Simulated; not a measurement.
# Disiloxane (Si₂H₆O): a spread of methods and bases

How do the results and run time of disiloxane (Si₂H₆O) respond when the settings are drawn wide?

Program: an electronic-structure code, Gaussian basis. Level of theory: the settings change from run to run. These are calculated values, not measurements.

**1. The geometry**

An earlier PBE0-D4 in a triple-zeta def2 set relaxation fixed the geometry.

9 atoms, charge 0, spin multiplicity 1.

Atoms are counted from 1 here; the program's logs count them from 0.

Bond lengths: Si1–O2 1.634 Å, Si1–H4 1.487 Å, Si1–H5 1.483 Å, Si1–H6 1.487 Å, O2–Si3 1.634 Å, Si3–H7 1.483 Å, Si3–H8 1.487 Å, Si3–H9 1.487 Å. Angles: O2–Si1–H4 110.2°, O2–Si1–H5 108.3°, O2–Si1–H6 110.2°, H4–Si1–H5 109.6°, H4–Si1–H6 109.0°, H5–Si1–H6 109.6°, Si1–O2–Si3 147.6°, O2–Si3–H7 108.2°, O2–Si3–H8 110.2°, O2–Si3–H9 110.2°, H7–Si3–H8 109.6°, H7–Si3–H9 109.6°, H8–Si3–H9 109.0°.

As a file:

```
atom     x (Å)     y (Å)     z (Å)
 Si1  -0.70229   1.04881  -0.92105
  O2   0.43252   0.09492  -0.23482
 Si3   0.78674  -1.04385   0.88157
  H4  -1.77468   0.21611  -1.52641
  H5  -0.04961   1.86265  -1.97449
  H6  -1.30521   1.94498   0.10038
  H7   2.23460  -1.34935   0.78977
  H8  -0.00116  -2.27773   0.62347
  H9   0.46769  -0.54293   2.24437
```

**2. B97M-V/aug-cc-pVDZ**

in.yaml

```yaml
crystal:
  periodic: [false, false, false]
  atoms:
    - {symbol: Si, position_ang: [-0.702291, 1.048814, -0.921045]}
    - {symbol: O, position_ang: [0.432517, 0.094921, -0.234816]}
    - {symbol: Si, position_ang: [0.786741, -1.043850, 0.881570]}
    - {symbol: H, position_ang: [-1.774675, 0.216107, -1.526409]}
    - {symbol: H, position_ang: [-0.049612, 1.862648, -1.974489]}
    - {symbol: H, position_ang: [-1.305207, 1.944980, 0.100382]}
    - {symbol: H, position_ang: [2.234600, -1.349354, 0.789769]}
    - {symbol: H, position_ang: [-0.001164, -2.277734, 0.623467]}
    - {symbol: H, position_ang: [0.467691, -0.542930, 2.244370]}
basis:
  gaussian: {orbitals: aug-cc-pVDZ}
hamiltonian: {xc: {name: B97M-V}}
```

Run with:

```bash
$ dft run in.yaml --threads 4 --pin off --events-out ev --progress --plain --max-ram 10444MiB
```

The log of the run:

```text
Functional definition: B97M-V
  name "B97M-V"
  cite "Mardirossian & Head-Gordon, J. Chem. Phys. 142, 074111 (2015) doi:10.1063/1.4907719"
  cite "Becke, J. Chem. Phys. 107, 8554 (1997) doi:10.1063/1.475007"
  cite "Vydrov & Van Voorhis, J. Chem. Phys. 133, 244103 (2010) doi:10.1063/1.3521275"
  # Of w^i u^j: cxij and so on, Table III.
  parameter cx00 = 1.000
  parameter cx01 = 1.308
  parameter cx02 = 1.901
  parameter cx10 = 0.416
  parameter cx11 = 3.070
  parameter css00 = 1.000
  parameter css02 = -1.855
  parameter css10 = -5.668
  parameter css32 = -20.497
  parameter css42 = -20.364
  parameter cos00 = 1.000
  parameter cos01 = 1.573
  parameter cos03 = -6.298
  parameter cos10 = 2.535
  parameter cos32 = -6.427
  parameter b = 6.0
  parameter c = 0.01
  gx(w, u) = cx00 + cx01*u + cx02*u^2 + (cx10 + cx11*u)*w
  gss(w, u) = css00 + css02*u^2 + css10*w + (css32*w^3 + css42*w^4)*u^2
  gos(w, u) = cos00 + cos01*u + cos03*u^3 + cos10*w + cos32*w^3*u^2
  exchange = spin_sum(e_x_unif_s*gx(b97_w, b97_u_x))
  correlation = spin_sum(e_c_pw_mod_same_spin*gss(b97_w, b97_u_same))
      + integral(e_c_pw_mod_opposite_spin*gos(b97_w_opposite, b97_u_opposite)) + vv10(b, c)
1225 factors; their error is unknown
mean field evaluation 1: about -17890.8684 eV, gradient 5.6e1 eV
mean field evaluation 2: about -17865.9516 eV, gradient 1.2e2 eV
mean field evaluation 4: about -17896.6898 eV, gradient 2.3e0 eV
mean field evaluation 8: about -17896.7157 eV, gradient 8.1e-2 eV
mean field evaluation 16: about -17896.6471 eV, gradient 1.4e-5 eV
mean field -17896.64708888 eV, -657.6896497332 hartree, gradient 1.4e-5 eV, S^2 0.000000; 0 other end points of the search recorded, 0 dependent functions left out
reference -17896.64724577 eV, -657.6896554987 hartree; 21, 21 occupied and 110, 110 virtual orbitals, 1225 factors
Total energy: -17896.64724577 eV, -657.6896554987 hartree
```

Run time: 4.4 s. Hardware: 4 threads of Arm Neoverse V2, shared host; peak memory 0.25 GiB.

**3. wB97X-V/cc-pVDZ**

Options: multiplicity 3, finite nuclei.

Changes to in.yaml since step 2:

```diff
@@ -13,3 +13,5 @@
 basis:
-  gaussian: {orbitals: aug-cc-pVDZ}
-hamiltonian: {xc: {name: B97M-V}}
+  gaussian: {orbitals: cc-pVDZ, nuclear_model: gaussian}
+magnetization: {spin_polarized: true, initial_magnetization: 2}
+hamiltonian: {xc: {name: wB97X-V}}
+output: {forces: true}
```

The command is unchanged.

The log of the run (excerpt; [...] marks lines left out):

```text
Functional definition: wB97X-V
  name "wB97X-V"
  cite "Mardirossian & Head-Gordon, Phys. Chem. Chem. Phys. 16, 9904 (2014) doi:10.1039/C3CP54374A"
  cite "Becke, J. Chem. Phys. 107, 8554 (1997) doi:10.1063/1.475007"
  cite "Vydrov & Van Voorhis, J. Chem. Phys. 133, 244103 (2010) doi:10.1063/1.3521275"
[...]
      + integral(e_c_pw_opposite_spin*poly(b97_u_opposite, cos0, cos1)) + vv10(b, c)
749 factors; integrals over basis functions are off by at most 9.5e-4 eV
270 factors; integrals over basis functions are off by at most 9.0e-6 eV
[...]
mean field -17890.35606635 eV, -657.4584589194 hartree, gradient 1.6e-6 eV, S^2 2.009165; 4 other end points of the search recorded, 0 dependent functions left out
[...]
reference -17890.35606512 eV, -657.4584588743 hartree; 22, 20 occupied and 58, 60 virtual orbitals, 749 factors
Total energy: -17890.35606512 eV, -657.4584588743 hartree
Atom 0 at    -0.702291     1.048814    -0.921045 Å, force    -2.749178     2.867063    -2.231191 eV/Å
Atom 1 at     0.432517     0.094921    -0.234816 Å, force     2.131954     0.499292    -1.182374 eV/Å
Atom 2 at     0.786741    -1.043850     0.881570 Å, force     1.519684    -3.135957     2.935377 eV/Å
Atom 3 at    -1.774675     0.216107    -1.526409 Å, force    -0.280447    -0.296204     0.045081 eV/Å
Atom 4 at    -0.049612     1.862648    -1.974489 Å, force     0.139348    -0.024203    -0.019015 eV/Å
Atom 5 at    -1.305207     1.944980     0.100382 Å, force    -0.191408     0.037037     0.356300 eV/Å
Atom 6 at     2.234600    -1.349354     0.789769 Å, force     0.071731     0.071015    -0.100685 eV/Å
Atom 7 at    -0.001164    -2.277734     0.623467 Å, force    -0.366061    -0.174777    -0.057620 eV/Å
Atom 8 at     0.467691    -0.542930     2.244370 Å, force    -0.275623     0.156734     0.254128 eV/Å
Dipole moment:    -0.112103    -0.028196     0.059870 e Å
```

Wall time 15 s (4 threads of Arm Neoverse V2, shared host); peak memory 0.32 GiB.

Largest force 4.556 eV/Å, dipole 0.63 D, ⟨S²⟩ 2.009.

**4. PBE0/6-31G**

This run has unrestricted orbitals.

Changes to in.yaml since step 3:

```diff
@@ -13,5 +13,4 @@
 basis:
-  gaussian: {orbitals: cc-pVDZ, nuclear_model: gaussian}
-magnetization: {spin_polarized: true, initial_magnetization: 2}
-hamiltonian: {xc: {name: wB97X-V}}
-output: {forces: true}
+  gaussian: {orbitals: 6-31G}
+magnetization: {spin_polarized: true, initial_magnetization: 0}
+hamiltonian: {xc: {name: PBE0}}
```

Launched as before.

The log of the run:

```text
Functional definition: PBE0
  name "PBE0"
  cite "Adamo & Barone, J. Chem. Phys. 110, 6158 (1999) doi:10.1063/1.478522"
  cite "Perdew, Burke & Ernzerhof, Phys. Rev. Lett. 77, 3865 (1996) doi:10.1103/PhysRevLett.77.3865"
  parent pbe
  parameter a = 0.25
  parameter kappa = 0.804
  parameter beta = 0.06672455060314922
  exchange = (1 - a)*pbe_x(kappa = kappa, mu = beta*pi^2/3) + a*exact_x
  correlation = pbe_c(beta = beta)
547 factors; integrals over basis functions are off by at most 1.7e-4 eV
mean field evaluation 1: about -17884.0237 eV, gradient 3.4e1 eV
mean field evaluation 2: about -17872.9160 eV, gradient 6.3e1 eV
mean field evaluation 4: about -17888.0930 eV, gradient 6.0e-1 eV
mean field evaluation 8: about -17888.2353 eV, gradient 1.8e-2 eV
mean field -17888.23527257 eV, -657.3805211858 hartree, gradient 1.4e-5 eV, S^2 0.000000; 0 other end points of the search recorded, 0 dependent functions left out
reference -17888.23530207 eV, -657.3805222696 hartree; 21, 21 occupied and 26, 26 virtual orbitals, 547 factors
Total energy: -17888.23530207 eV, -657.3805222696 hartree
```

It took 0.7 s on 4 threads of Arm Neoverse V2, shared host.

⟨S²⟩ 0.000.

**5. PBE0/def2-SVPD**

Options: atoms shaken by 0.15 Å, a grid of angular degree 47, a point charge of 2.00 e beside it.

in.yaml

```yaml
crystal:
  periodic: [false, false, false]
  atoms:
    - {symbol: Si, position_ang: [-0.572783, 1.076949, -1.087496]}
    - {symbol: O, position_ang: [0.459281, 0.006834, 0.107398]}
    - {symbol: Si, position_ang: [0.871670, -1.398295, 0.903008]}
    - {symbol: H, position_ang: [-1.727472, 0.151339, -1.479158]}
    - {symbol: H, position_ang: [-0.061871, 1.665180, -1.948096]}
    - {symbol: H, position_ang: [-1.353284, 1.614850, 0.102519]}
    - {symbol: H, position_ang: [1.939290, -1.536275, 0.697136]}
    - {symbol: H, position_ang: [0.083730, -2.221633, 0.629825]}
    - {symbol: H, position_ang: [0.215685, -0.366156, 2.020545]}
basis:
  gaussian: {orbitals: def2-SVPD, final_grid: {core_spheres: 20, valence_spheres: 16, degree: 47}, point_charges: [{charge: 2.00, position_ang: [4.578, 0.315, 0.063]}]}
hamiltonian: {xc: {name: PBE0}}
```

The command is unchanged.

The log of the run:

```text
Functional definition: PBE0
  name "PBE0"
  cite "Adamo & Barone, J. Chem. Phys. 110, 6158 (1999) doi:10.1063/1.478522"
  cite "Perdew, Burke & Ernzerhof, Phys. Rev. Lett. 77, 3865 (1996) doi:10.1103/PhysRevLett.77.3865"
  parent pbe
  parameter a = 0.25
  parameter kappa = 0.804
  parameter beta = 0.06672455060314922
  exchange = (1 - a)*pbe_x(kappa = kappa, mu = beta*pi^2/3) + a*exact_x
  correlation = pbe_c(beta = beta)
1059 factors; their error is unknown
mean field evaluation 1: about -17872.2589 eV, gradient 5.6e1 eV
mean field evaluation 2: about -17803.7707 eV, gradient 1.6e2 eV
mean field evaluation 4: about -17878.2161 eV, gradient 5.0e0 eV
mean field evaluation 8: about -17878.2956 eV, gradient 8.3e-2 eV
mean field evaluation 16: about -17878.4330 eV, gradient 2.3e-5 eV
mean field -17878.43298975 eV, -657.0202939363 hartree, gradient 2.3e-5 eV, S^2 0.000000; 0 other end points of the search recorded, 0 dependent functions left out
reference -17878.43302695 eV, -657.0202953032 hartree; 21, 21 occupied and 98, 98 virtual orbitals, 1059 factors
Total energy: -17878.43302695 eV, -657.0202953032 hartree
```

It took 1.4 s on 4 threads of Arm Neoverse V2, shared host.

**6. PBE0-DH/def2-SVP**

in.yaml

```yaml
crystal:
  periodic: [false, false, false]
  atoms:
    - {symbol: Si, position_ang: [-0.702291, 1.048814, -0.921045]}
    - {symbol: O, position_ang: [0.432517, 0.094921, -0.234816]}
    - {symbol: Si, position_ang: [0.786741, -1.043850, 0.881570]}
    - {symbol: H, position_ang: [-1.774675, 0.216107, -1.526409]}
    - {symbol: H, position_ang: [-0.049612, 1.862648, -1.974489]}
    - {symbol: H, position_ang: [-1.305207, 1.944980, 0.100382]}
    - {symbol: H, position_ang: [2.234600, -1.349354, 0.789769]}
    - {symbol: H, position_ang: [-0.001164, -2.277734, 0.623467]}
    - {symbol: H, position_ang: [0.467691, -0.542930, 2.244370]}
basis:
  gaussian: {orbitals: def2-SVP}
hamiltonian: {xc: {name: PBE0-DH}}
output: {forces: true}
```

Same command.

The log of the run (excerpt; [...] marks lines left out):

```text
Functional definition: PBE0-DH
  name "PBE0-DH"
  cite "Brémond & Adamo, J. Chem. Phys. 135, 024106 (2011) doi:10.1063/1.3604569"
  cite "Perdew, Burke & Ernzerhof, Phys. Rev. Lett. 77, 3865 (1996) doi:10.1103/PhysRevLett.77.3865"
[...]
764 factors; integrals over basis functions are off by at most 1.1e-3 eV
[...]
mean field -17882.89338235 eV, -657.1842103409 hartree, gradient 4.2e-6 eV, S^2 0.000000; 0 other end points of the search recorded, 0 dependent functions left out
11 core orbitals not correlated: weight in the atoms' cores, before any rotation towards them, 1.000 or more for the frozen orbitals, at most 0.000 for the correlated occupied ones
reference -17882.89340125 eV, -657.1842110356 hartree; 10, 10 occupied and 59, 59 virtual orbitals, 764 factors
second order -13.04321208 eV of doubles, -0.00000000 eV of singles
[...]
Total energy: -17884.52380276 eV, -657.2441271860 hartree
Atom 0 at    -0.702291     1.048814    -0.921045 Å, force    -0.328817     0.353461    -0.281934 eV/Å
Atom 1 at     0.432517     0.094921    -0.234816 Å, force     0.223292     0.053594    -0.123510 eV/Å
Atom 2 at     0.786741    -1.043850     0.881570 Å, force     0.197244    -0.384566     0.353963 eV/Å
Atom 3 at    -1.774675     0.216107    -1.526409 Å, force    -0.026820     0.007506    -0.011129 eV/Å
Atom 4 at    -0.049612     1.862648    -1.974489 Å, force    -0.035886     0.020872    -0.011544 eV/Å
Atom 5 at    -1.305207     1.944980     0.100382 Å, force    -0.023804     0.018200    -0.001256 eV/Å
Atom 6 at     2.234600    -1.349354     0.789769 Å, force    -0.000238    -0.029753     0.031806 eV/Å
Atom 7 at    -0.001164    -2.277734     0.623467 Å, force    -0.003757    -0.024787     0.017127 eV/Å
Atom 8 at     0.467691    -0.542930     2.244370 Å, force    -0.001215    -0.014527     0.026476 eV/Å
Dipole moment:    -0.070137    -0.016627     0.038774 e Å
```

Run time: 1.5 s. Hardware: 4 threads of Arm Neoverse V2, shared host.

Largest force 0.559 eV/Å, dipole 0.39 D.

**7. RPBE/def2-TZVPP**

This run has a point charge of 1.00 e beside it.

Changes to in.yaml since step 6:

```diff
@@ -13,4 +13,3 @@
 basis:
-  gaussian: {orbitals: def2-SVP}
-hamiltonian: {xc: {name: PBE0-DH}}
-output: {forces: true}
+  gaussian: {orbitals: def2-TZVPP, point_charges: [{charge: 1.00, position_ang: [6.463, 0.948, 0.243]}]}
+hamiltonian: {xc: {name: RPBE}}
```

The command is unchanged.

The log of the run:

```text
Functional definition: RPBE
  name "RPBE"
  cite "Hammer, Hansen & Nørskov, Phys. Rev. B 59, 7413 (1999) doi:10.1103/PhysRevB.59.7413"
  cite "Perdew, Burke & Ernzerhof, Phys. Rev. Lett. 77, 3865 (1996) doi:10.1103/PhysRevLett.77.3865"
  parameter kappa = 0.804
  parameter beta = 0.06672455060314922
  exchange = rpbe_x(kappa = kappa, mu = beta*pi^2/3)
  correlation = pbe_c(beta = beta)
1081 factors; their error is unknown
mean field evaluation 1: about -17895.2618 eV, gradient 6.1e1 eV
mean field evaluation 2: about -17862.3686 eV, gradient 1.4e2 eV
mean field evaluation 4: about -17901.5987 eV, gradient 3.1e0 eV
mean field evaluation 8: about -17901.6234 eV, gradient 4.3e-2 eV
mean field -17901.59038423 eV, -657.8713124865 hartree, gradient 6.2e-5 eV, S^2 0.000000; 0 other end points of the search recorded, 0 dependent functions left out
reference -17901.59042926 eV, -657.8713141414 hartree; 21, 21 occupied and 178, 178 virtual orbitals, 1081 factors
Total energy: -17901.59042926 eV, -657.8713141414 hartree
```

It took 0.9 s on 4 threads of Arm Neoverse V2, shared host.

**8. r2SCAN/pcseg-2**

This run has multiplicity 3, restricted open-shell orbitals, atoms shaken by 0.03 Å, D3(BJ) with three-body dispersion, high accuracy.

in.yaml

```yaml
crystal:
  periodic: [false, false, false]
  atoms:
    - {symbol: Si, position_ang: [-0.681956, 1.017417, -0.971045]}
    - {symbol: O, position_ang: [0.408024, 0.036596, -0.266986]}
    - {symbol: Si, position_ang: [0.779228, -1.030286, 0.845851]}
    - {symbol: H, position_ang: [-1.802431, 0.278480, -1.511254]}
    - {symbol: H, position_ang: [-0.037696, 1.823142, -1.965328]}
    - {symbol: H, position_ang: [-1.224870, 1.961401, 0.150213]}
    - {symbol: H, position_ang: [2.265781, -1.348748, 0.745107]}
    - {symbol: H, position_ang: [0.015623, -2.314667, 0.666261]}
    - {symbol: H, position_ang: [0.469879, -0.540498, 2.144919]}
basis:
  gaussian: {orbitals: pcseg-2}
magnetization: {spin_polarized: false, initial_magnetization: 2}
hamiltonian: {xc: {name: r2SCAN}, dispersion: d3bjatm}
accuracy: high
output: {forces: true}
```

Launched as before.

The log of the run (excerpt; [...] marks lines left out):

```text
Functional definition: r2SCAN
  name "r2SCAN"
  cite "Furness, Kaplan, Ning, Perdew & Sun, J. Phys. Chem. Lett. 11, 8208 (2020) doi:10.1021/acs.jpclett.0c02405"
  cite "Furness, Kaplan, Ning, Perdew & Sun, J. Phys. Chem. Lett. 11, 9248 (2020) doi:10.1021/acs.jpclett.0c03077"
  parent r2scan
[...]
3302 factors; integrals over basis functions are off by at most 5.3e-9 eV
[...]
mean field -17894.35866580 eV, -657.6055517361 hartree, gradient 2.5e-8 eV, S^2 2.000000; 12 other end points of the search recorded, 0 dependent functions left out
[...]
reference -17894.35867211 eV, -657.6055519682 hartree; 22, 20 occupied and 160, 162 virtual orbitals, 3302 factors
Total energy: -17894.40341578 eV, -657.6071962677 hartree
Atom 0 at    -0.681956     1.017417    -0.971045 Å, force    -0.934796     1.338068    -0.497192 eV/Å
Atom 1 at     0.408024     0.036596    -0.266986 Å, force     0.217388     1.245743    -0.937791 eV/Å
Atom 2 at     0.779228    -1.030286     0.845851 Å, force     2.310061    -2.989552     0.515233 eV/Å
Atom 3 at    -1.802431     0.278480    -1.511254 Å, force    -0.830633    -0.487962     0.025195 eV/Å
Atom 4 at    -0.037696     1.823142    -1.965328 Å, force     0.578931     0.434733    -0.465759 eV/Å
Atom 5 at    -1.224870     1.961401     0.150213 Å, force     0.161657    -0.483437    -0.072984 eV/Å
Atom 6 at     2.265781    -1.348748     0.745107 Å, force    -0.755141     0.290735     0.016901 eV/Å
Atom 7 at     0.015623    -2.314667     0.666261 Å, force    -0.218970     0.126350     0.043955 eV/Å
Atom 8 at     0.469879    -0.540498     2.144919 Å, force    -0.528498     0.525322     1.372443 eV/Å
Dipole moment:    -0.115782    -0.006686     0.187234 e Å
```

Run time: 39 s. Hardware: 4 threads of Arm Neoverse V2, shared host; peak memory 1.1 GiB.

Largest force 3.813 eV/Å, dipole 1.06 D.

**9. r2SCAN0/x2c-TZVPPall**

This run has D3(BJ) dispersion, relativity set to scalar, the search for lower states set to full.

in.yaml

```yaml
crystal:
  periodic: [false, false, false]
  atoms:
    - {symbol: Si, position_ang: [-0.702291, 1.048814, -0.921045]}
    - {symbol: O, position_ang: [0.432517, 0.094921, -0.234816]}
    - {symbol: Si, position_ang: [0.786741, -1.043850, 0.881570]}
    - {symbol: H, position_ang: [-1.774675, 0.216107, -1.526409]}
    - {symbol: H, position_ang: [-0.049612, 1.862648, -1.974489]}
    - {symbol: H, position_ang: [-1.305207, 1.944980, 0.100382]}
    - {symbol: H, position_ang: [2.234600, -1.349354, 0.789769]}
    - {symbol: H, position_ang: [-0.001164, -2.277734, 0.623467]}
    - {symbol: H, position_ang: [0.467691, -0.542930, 2.244370]}
basis:
  gaussian: {orbitals: x2c-TZVPPall}
hamiltonian: {xc: {name: r2SCAN0}, dispersion: d3bj, pseudopotentials: {relativity: scalar}}
scf: {lower_state_search: full}
```

Same command.

The log of the run (excerpt; [...] marks lines left out):

```text
Warning: the engine holds no damping parameters fitted to this dispersion correction and functional, so the run takes those fitted to r2scan0 beside the three-body term, which d3bj leaves out (hamiltonian.dispersion, under Limitations)
Functional definition: r2SCAN0
  name "r2SCAN0"
  cite "Bursch, Neugebauer, Ehlert & Grimme, J. Chem. Phys. 156, 134105 (2022) doi:10.1063/5.0086040"
  cite "Furness, Kaplan, Ning, Perdew & Sun, J. Phys. Chem. Lett. 11, 8208 (2020) doi:10.1021/acs.jpclett.0c02405"
  cite "Furness, Kaplan, Ning, Perdew & Sun, J. Phys. Chem. Lett. 11, 9248 (2020) doi:10.1021/acs.jpclett.0c03077"
  parent r2scan
[...]
1109 factors; their error is unknown
[...]
mean field -17934.79225137 eV, -659.0914585989 hartree, gradient 1.5e-5 eV, S^2 0.000000; 0 other end points of the search recorded, 0 dependent functions left out
reference -17934.79226240 eV, -659.0914590043 hartree; 21, 21 occupied and 178, 178 virtual orbitals, 1109 factors
Total energy: -17934.84501552 eV, -659.0933976458 hartree
Relativity: scalar
```

Wall time 2.3 s (4 threads of Arm Neoverse V2, shared host); peak memory 0.35 GiB.

**10. r2SCAN/def2-SVP**

This run has unrestricted orbitals, rVV10 dispersion.

Changes to in.yaml since step 9:

```diff
@@ -13,4 +13,4 @@
 basis:
-  gaussian: {orbitals: x2c-TZVPPall}
-hamiltonian: {xc: {name: r2SCAN0}, dispersion: d3bj, pseudopotentials: {relativity: scalar}}
-scf: {lower_state_search: full}
+  gaussian: {orbitals: def2-SVP}
+magnetization: {spin_polarized: true, initial_magnetization: 0}
+hamiltonian: {xc: {name: r2SCAN}, dispersion: rvv10}
```

Same command.

The log of the run (excerpt; [...] marks lines left out):

```text
Functional definition: r2SCAN+rVV10
  name "r2SCAN+rVV10"
  cite "Furness, Kaplan, Ning, Perdew & Sun, J. Phys. Chem. Lett. 11, 8208 (2020) doi:10.1021/acs.jpclett.0c02405"
  cite "Furness, Kaplan, Ning, Perdew & Sun, J. Phys. Chem. Lett. 11, 9248 (2020) doi:10.1021/acs.jpclett.0c03077"
  cite "Vydrov & Van Voorhis, J. Chem. Phys. 133, 244103 (2010) doi:10.1063/1.3521275"
  cite "Sabatini, Gorni & de Gironcoli, Phys. Rev. B 87, 041108(R) (2013) doi:10.1103/PhysRevB.87.041108"
  cite "Ning et al., Phys. Rev. B 106, 075422 (2022) doi:10.1103/PhysRevB.106.075422"
  parent "r2scan"
[...]
883 factors; their error is unknown
[...]
mean field -17890.65588919 eV, -657.4694772056 hartree, gradient 1.0e-5 eV, S^2 0.000000; 0 other end points of the search recorded, 0 dependent functions left out
reference -17890.65590133 eV, -657.4694776519 hartree; 21, 21 occupied and 59, 59 virtual orbitals, 883 factors
Total energy: -17890.65590133 eV, -657.4694776519 hartree
```

It took 2.5 s on 4 threads of Arm Neoverse V2, shared host.

⟨S²⟩ 0.000.

**11. All runs side by side**

```
               level  charge  multiplicity               geometry  functions  energy (eV)   time
  B97M-V/aug-cc-pVDZ       0             1                relaxed        131   -17896.647  4.4 s
     wB97X-V/cc-pVDZ       0             3                relaxed         80   -17890.356   15 s
          PBE0/6-31G       0             1                relaxed         47   -17888.235  0.7 s
      PBE0/def2-SVPD       0             1   shaken, point charge        119   -17878.433  1.4 s
    PBE0-DH/def2-SVP       0             1                relaxed         80   -17884.524  1.5 s
     RPBE/def2-TZVPP       0             1  relaxed, point charge        199   -17901.590  0.9 s
      r2SCAN/pcseg-2       0             3                 shaken        182   -17894.403   39 s
r2SCAN0/x2c-TZVPPall       0             1                relaxed        199   -17934.845  2.3 s
     r2SCAN/def2-SVP       0             1                relaxed         80   -17890.656  2.5 s
```

**12. Results**

| quantity | value |
| --- | --- |
| runs | 9 |
| quickest | PBE0/6-31G, 0.7 s |
| slowest | r2SCAN/pcseg-2, 39 s |
| spread of total energies, same state and geometry | 50.3 eV |

**Reading.** Run time spans a factor of 56, from PBE0/6-31G to r2SCAN/pcseg-2. The jobs differ in tasks and options as well as level. The totals spread over 50 eV; they can't be compared across methods or bases. Some of these runs are scalar-relativistic and others not, which shifts the totals of all-electron atoms past neon by eV; core potentials, where a basis has them, take the core out of the total altogether. 
